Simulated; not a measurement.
**C₃H₄O₂: one molecule under many settings**

How do the results and run time of C₃H₄O₂ respond when the settings are drawn wide?

The runs use an electronic-structure code, Gaussian basis; the settings change from run to run.

## (1) The molecule

An earlier PBE0-D4 in a triple-zeta def2 set relaxation fixed the geometry.

SMILES `O=C1CCO1`, 9 atoms, charge 0, spin multiplicity 1.

Atoms are counted from 1 here; the program's logs count them from 0.

Bond lengths: O1–C2 1.183 Å, C2–C3 1.518 Å, C2–O5 1.364 Å, C3–C4 1.525 Å, C3–H6 1.089 Å, C3–H7 1.089 Å, C4–O5 1.455 Å, C4–H8 1.090 Å, C4–H9 1.090 Å. Angles: O1–C2–C3 138.0°, O1–C2–O5 127.7°, C3–C2–O5 94.2°, C2–C3–C4 83.5°, C2–C3–H6 114.0°, C2–C3–H7 113.9°, C4–C3–H6 116.7°, C4–C3–H7 116.7°, H6–C3–H7 109.9°, C3–C4–O5 90.4°, C3–C4–H8 116.3°, C3–C4–H9 116.3°, O5–C4–H8 110.6°, O5–C4–H9 110.6°, H8–C4–H9 110.8°, C2–O5–C4 91.9°.

Coordinates:

```mol
C3H4O2
  3D, bonds by distance, orders not assigned

  9  9  0  0  0  0  0  0  0  0999 V2000
   -0.2506    0.4602   -2.2847 O   0  0
   -0.2423    0.2216   -1.1261 C   0  0
    0.7806    0.0155   -0.0234 C   0  0
   -0.4548   -0.1901    0.8468 C   0  0
   -1.3152    0.0298   -0.3053 O   0  0
    1.4235   -0.8508   -0.1727 H   0  0
    1.3863    0.8958    0.1876 H   0  0
   -0.6012   -1.1921    1.2490 H   0  0
   -0.6381    0.5640    1.6118 H   0  0
  1  2  8  0
  2  3  8  0
  3  4  8  0
  4  5  8  0
  3  6  8  0
  3  7  8  0
  4  8  8  0
  4  9  8  0
  2  5  8  0
M  END
```

## (2) wB97X-V/aug-pcseg-2

The input, in.yaml:

```yaml
crystal:
  periodic: [false, false, false]
  atoms:
    - {symbol: O, position_ang: [-0.250605, 0.460217, -2.284748]}
    - {symbol: C, position_ang: [-0.242265, 0.221618, -1.126106]}
    - {symbol: C, position_ang: [0.780630, 0.015519, -0.023378]}
    - {symbol: C, position_ang: [-0.454829, -0.190051, 0.846795]}
    - {symbol: O, position_ang: [-1.315157, 0.029751, -0.305273]}
    - {symbol: H, position_ang: [1.423546, -0.850839, -0.172693]}
    - {symbol: H, position_ang: [1.386339, 0.895755, 0.187640]}
    - {symbol: H, position_ang: [-0.601159, -1.192141, 1.248983]}
    - {symbol: H, position_ang: [-0.638100, 0.563970, 1.611779]}
basis:
  gaussian: {orbitals: aug-pcseg-2}
hamiltonian: {xc: {name: wB97X-V}}
output: {forces: true}
```

Run with:

```sh
> dft run in.yaml --threads 2 --pin off --events-out ev --progress --plain --max-ram 4352MiB
```

The log of the run:

```text
Functional definition: wB97X-V
  name "wB97X-V"
  cite "Mardirossian & Head-Gordon, Phys. Chem. Chem. Phys. 16, 9904 (2014) doi:10.1039/C3CP54374A"
  cite "Becke, J. Chem. Phys. 107, 8554 (1997) doi:10.1063/1.475007"
  cite "Vydrov & Van Voorhis, J. Chem. Phys. 133, 244103 (2010) doi:10.1063/1.3521275"
  parameter omega = 0.3/bohr
  parameter cx = 0.167
  parameter cx1 = 0.603
  parameter cx2 = 1.194
  parameter css0 = 0.556
  parameter css1 = -0.257
  parameter cos0 = 1.219
  parameter cos1 = -1.850
  parameter b = 6.0
  parameter c = 0.01
  exchange = spin_sum(e_x_unif_sr(omega)*poly(b97_u_x, 1 - cx, cx1, cx2)) + cx*exact_x_sr(omega) + exact_x_lr(omega)
  correlation = spin_sum(e_c_pw_same_spin*poly(b97_u_same, css0, css1))
      + integral(e_c_pw_opposite_spin*poly(b97_u_opposite, cos0, cos1)) + vv10(b, c)
1242 factors; their error is unknown
581 factors; integrals over basis functions are off by at most 3.3e-5 eV
mean field evaluation 1: about -7265.7111 eV, gradient 5.1e1 eV
mean field evaluation 2: about -7266.4771 eV, gradient 5.1e1 eV
mean field evaluation 4: about -7270.3730 eV, gradient 2.6e0 eV
mean field evaluation 8: about -7270.3937 eV, gradient 5.9e-2 eV
mean field evaluation 16: about -7270.3618 eV, gradient 2.1e-4 eV
mean field -7270.36179443 eV, -267.1808679172 hartree, gradient 7.0e-5 eV, S^2 0.000000; 0 other end points of the search recorded, 0 dependent functions left out
the calculation of the forces begins
reference -7270.36179148 eV, -267.1808678086 hartree; 19, 19 occupied and 303, 303 virtual orbitals, 1242 factors
Total energy: -7270.36179148 eV, -267.1808678086 hartree
Atom 0 at    -0.250605     0.460217    -2.284748 Å, force     0.001710     0.060025    -0.286039 eV/Å
Atom 1 at    -0.242265     0.221618    -1.126106 Å, force     0.045092    -0.007147     0.024345 eV/Å
Atom 2 at     0.780630     0.015519    -0.023378 Å, force     0.269835     0.005806     0.011603 eV/Å
Atom 3 at    -0.454829    -0.190051     0.846795 Å, force    -0.043816    -0.061936     0.288297 eV/Å
Atom 4 at    -1.315157     0.029751    -0.305273 Å, force    -0.243139    -0.000166    -0.018964 eV/Å
Atom 5 at     1.423546    -0.850839    -0.172693 Å, force    -0.012436    -0.005735    -0.004566 eV/Å
Atom 6 at     1.386339     0.895755     0.187640 Å, force    -0.011719     0.006139    -0.001517 eV/Å
Atom 7 at    -0.601159    -1.192141     1.248983 Å, force    -0.002897     0.002206    -0.006202 eV/Å
Atom 8 at    -0.638100     0.563970     1.611779 Å, force    -0.002630     0.000809    -0.006957 eV/Å
Dipole moment:     0.390462    -0.157141     0.801695 e Å
```

Wall time 28 s (2 threads of Arm Neoverse V1, shared host); peak memory 1.4 GiB.

Largest force 0.298 eV/Å, dipole 4.35 D.

## (3) SPW92/cc-pVTZ

Set apart from the defaults: charge -1, multiplicity 2, restricted open-shell orbitals, a point charge of 0.50 e beside it, the search for lower states set to full.

Changes to in.yaml since step 2:

```diff
@@ -13,4 +13,7 @@
 basis:
-  gaussian: {orbitals: aug-pcseg-2}
-hamiltonian: {xc: {name: wB97X-V}}
+  gaussian: {orbitals: cc-pVTZ, point_charges: [{charge: 0.50, position_ang: [6.390, -0.540, -0.873]}]}
+total_charge: -1
+magnetization: {spin_polarized: false, initial_magnetization: 1}
+hamiltonian: {xc: {name: SPW92}}
+scf: {lower_state_search: full}
 output: {forces: true}
```

Same command.

The log of the run:

```text
Functional definition: SPW92
  name "SPW92"
  cite "Dirac, Proc. Camb. Phil. Soc. 26, 376 (1930) doi:10.1017/S0305004100016108"
  cite "Slater, Phys. Rev. 81, 385 (1951) doi:10.1103/PhysRev.81.385"
  cite "Perdew & Wang, Phys. Rev. B 45, 13244 (1992) doi:10.1103/PhysRevB.45.13244"
  exchange = slater_x
  correlation = pw_c
1066 factors; their error is unknown
mean field evaluation 1: about -7207.8765 eV, gradient 5.0e1 eV
mean field evaluation 2: about -7190.7647 eV, gradient 1.0e2 eV
mean field evaluation 4: about -7212.2314 eV, gradient 2.1e1 eV
mean field evaluation 8: about -7212.9104 eV, gradient 1.1e1 eV
mean field evaluation 16: about -7213.4403 eV, gradient 1.0e-1 eV
mean field evaluation 32: about -7213.1290 eV, gradient 7.6e0 eV
mean field evaluation 64: about -7212.0722 eV, gradient 4.5e0 eV
mean field evaluation 96: about -7213.3420 eV, gradient 4.7e0 eV
mean field evaluation 128: about -7182.5366 eV, gradient 1.1e2 eV
mean field -7213.40968818 eV, -265.0879166160 hartree, gradient 2.0e-5 eV, S^2 0.750000; 13 other end points of the search recorded, 0 dependent functions left out
the calculation of the forces begins
reference -7213.40971946 eV, -265.0879177654 hartree; 20, 19 occupied and 186, 187 virtual orbitals, 1066 factors
Total energy: -7213.40971946 eV, -265.0879177654 hartree
Atom 0 at    -0.250605     0.460217    -2.284748 Å, force    -0.123251     0.203626    -3.372609 eV/Å
Atom 1 at    -0.242265     0.221618    -1.126106 Å, force     1.548522     1.219037     3.485231 eV/Å
Atom 2 at     0.780630     0.015519    -0.023378 Å, force    -1.568656     1.097860    -0.476722 eV/Å
Atom 3 at    -0.454829    -0.190051     0.846795 Å, force     0.342961     0.704355    -1.052453 eV/Å
Atom 4 at    -1.315157     0.029751    -0.305273 Å, force    -1.566052    -1.163094     0.555255 eV/Å
Atom 5 at     1.423546    -0.850839    -0.172693 Å, force     1.289600    -1.779484     0.194941 eV/Å
Atom 6 at     1.386339     0.895755     0.187640 Å, force     0.247460     0.017196     0.011760 eV/Å
Atom 7 at    -0.601159    -1.192141     1.248983 Å, force     0.042011    -0.747648     0.240134 eV/Å
Atom 8 at    -0.638100     0.563970     1.611779 Å, force    -0.025190     0.457036     0.403074 eV/Å
Dipole moment:    -0.369545     0.414939     0.284510 e Å
```

Run time: 15 s. Hardware: 2 threads of Arm Neoverse V1, shared host; peak memory 0.54 GiB.

Largest force 4.004 eV/Å.

## (4) CCSD/x2c-TZVPPall

Set apart from the defaults: relativity set to none, correlated electrons set to all, 1 DIIS vectors.

Changes to in.yaml since step 3:

```diff
@@ -13,7 +13,4 @@
 basis:
-  gaussian: {orbitals: cc-pVTZ, point_charges: [{charge: 0.50, position_ang: [6.390, -0.540, -0.873]}]}
-total_charge: -1
-magnetization: {spin_polarized: false, initial_magnetization: 1}
-hamiltonian: {xc: {name: SPW92}}
-scf: {lower_state_search: full}
-output: {forces: true}
+  gaussian: {orbitals: x2c-TZVPPall}
+hamiltonian: {xc: {name: HF}, pseudopotentials: {relativity: none}}
+correlation: {method: ccsd, electrons: all, diis_vectors: 1}
```

Launched as before.

The log of the run:

```text
Functional definition: HF
  name "HF"
  cite "Fock, Z. Phys. 61, 126 (1930) doi:10.1007/BF01340294"
  parent pbe
  exchange = exact_x
  correlation = 0
1303 factors; integrals over basis functions are off by at most 1.1e-3 eV
mean field evaluation 1: about -7227.2081 eV, gradient 4.2e1 eV
mean field evaluation 2: about -7227.5056 eV, gradient 4.2e1 eV
mean field evaluation 4: about -7231.0992 eV, gradient 4.9e0 eV
mean field evaluation 8: about -7231.1829 eV, gradient 5.6e-1 eV
mean field evaluation 16: about -7231.1852 eV, gradient 2.5e-6 eV
mean field -7231.18519913 eV, -265.7411545946 hartree, gradient 2.5e-6 eV, S^2 0.000000; 0 other end points of the search recorded, 0 dependent functions left out
reference -7231.18519913 eV, -265.7411545946 hartree; 19, 19 occupied and 192, 192 virtual orbitals, 1303 factors
second order -28.27514572 eV of doubles, -0.00000000 eV of singles
cycle   1  -27.98720460 eV  change    2.9e-1 eV  update   1.2e-1
cycle   2  -28.67462453 eV  change   -6.9e-1 eV  update   4.0e-2
cycle   3  -28.74841534 eV  change   -7.4e-2 eV  update   2.0e-2
cycle   4  -28.81404300 eV  change   -6.6e-2 eV  update   8.6e-3
cycle   5  -28.82503878 eV  change   -1.1e-2 eV  update   4.5e-3
cycle   6  -28.82583165 eV  change   -7.9e-4 eV  update   1.7e-3
cycle   7  -28.82611251 eV  change   -2.8e-4 eV  update   1.0e-3
cycle   8  -28.82650556 eV  change   -3.9e-4 eV  update   5.4e-4
cycle   9  -28.82656356 eV  change   -5.8e-5 eV  update   2.3e-4
cycle  10  -28.82646870 eV  change    9.5e-5 eV  update   9.2e-5
cycle  11  -28.82646049 eV  change    8.2e-6 eV  update   4.8e-5
cycle  12  -28.82643701 eV  change    2.3e-5 eV  update   2.7e-5
WARN: the results are in doubt because the basis set is contracted for relativity, which is off
Total energy: -7260.01163613 eV, -266.8005066153 hartree
In doubt: the basis set is contracted for relativity, which is off
```

It took 1.7 min on 2 threads of Arm Neoverse V1, shared host; peak memory 3.5 GiB.

T1 0.013. The log holds a warning on this run.

## (5) CAM-B3LYP/def2-SVP

Changes to in.yaml since step 4:

```diff
@@ -13,4 +13,4 @@
 basis:
-  gaussian: {orbitals: x2c-TZVPPall}
-hamiltonian: {xc: {name: HF}, pseudopotentials: {relativity: none}}
-correlation: {method: ccsd, electrons: all, diis_vectors: 1}
+  gaussian: {orbitals: def2-SVP}
+hamiltonian: {xc: {name: CAM-B3LYP}}
+output: {forces: true}
```

The command is unchanged.

The log of the run:

```text
Functional definition: CAM-B3LYP
  name "CAM-B3LYP"
  cite "Yanai, Tew & Handy, Chem. Phys. Lett. 393, 51 (2004) doi:10.1016/j.cplett.2004.06.011"
  cite "Iikura, Tsuneda, Yanai & Hirao, J. Chem. Phys. 115, 3540 (2001) doi:10.1063/1.1383587"
  cite "Becke, Phys. Rev. A 38, 3098 (1988) doi:10.1103/PhysRevA.38.3098"
  cite "Lee, Yang & Parr, Phys. Rev. B 37, 785 (1988) doi:10.1103/PhysRevB.37.785"
  cite "Vosko, Wilk & Nusair, Can. J. Phys. 58, 1200 (1980) doi:10.1139/p80-159"
  parameter alpha = 0.19
  parameter beta = 0.46
  parameter omega = 0.33/bohr
  parameter ac = 0.81
  # Exact exchange under (alpha + beta erf(omega r))/r, Becke's under what is left of 1/r.
  exchange = (1 - alpha - beta)*b88_x + beta*b88_x_sr(omega) + alpha*exact_x + beta*exact_x_lr(omega)
  correlation = (1 - ac)*vwn5_c + ac*lyp_c
900 factors; integrals over basis functions are off by at most 1.4e-3 eV
230 factors; integrals over basis functions are off by at most 6.9e-6 eV
mean field evaluation 1: about -7256.3614 eV, gradient 4.9e1 eV
mean field evaluation 2: about -7254.5734 eV, gradient 6.2e1 eV
mean field evaluation 4: about -7260.8800 eV, gradient 2.8e0 eV
mean field evaluation 8: about -7261.1168 eV, gradient 3.1e-1 eV
mean field evaluation 16: about -7261.1170 eV, gradient 7.8e-5 eV
mean field -7261.11698845 eV, -266.8411275638 hartree, gradient 1.3e-5 eV, S^2 0.000000; 0 other end points of the search recorded, 0 dependent functions left out
the calculation of the forces begins
reference -7261.11708176 eV, -266.8411309927 hartree; 19, 19 occupied and 71, 71 virtual orbitals, 900 factors
Total energy: -7261.11708176 eV, -266.8411309927 hartree
Atom 0 at    -0.250605     0.460217    -2.284748 Å, force     0.039400     0.017659    -0.076762 eV/Å
Atom 1 at    -0.242265     0.221618    -1.126106 Å, force    -0.274431    -0.002915    -0.028659 eV/Å
Atom 2 at     0.780630     0.015519    -0.023378 Å, force    -0.120045    -0.004165     0.020080 eV/Å
Atom 3 at    -0.454829    -0.190051     0.846795 Å, force    -0.170402     0.068374    -0.355729 eV/Å
Atom 4 at    -1.315157     0.029751    -0.305273 Å, force     0.212536    -0.002725     0.039672 eV/Å
Atom 5 at     1.423546    -0.850839    -0.172693 Å, force     0.192372    -0.239990    -0.044483 eV/Å
Atom 6 at     1.386339     0.895755     0.187640 Å, force     0.182925     0.245119     0.056192 eV/Å
Atom 7 at    -0.601159    -1.192141     1.248983 Å, force    -0.026514    -0.267405     0.148217 eV/Å
Atom 8 at    -0.638100     0.563970     1.611779 Å, force    -0.035841     0.186049     0.241471 eV/Å
Dipole moment:     0.393425    -0.146239     0.749178 e Å
```

It took 1.9 s on 2 threads of Arm Neoverse V1, shared host.

Largest force 0.400 eV/Å, dipole 4.12 D.

(Continued in part 2 of 2.)
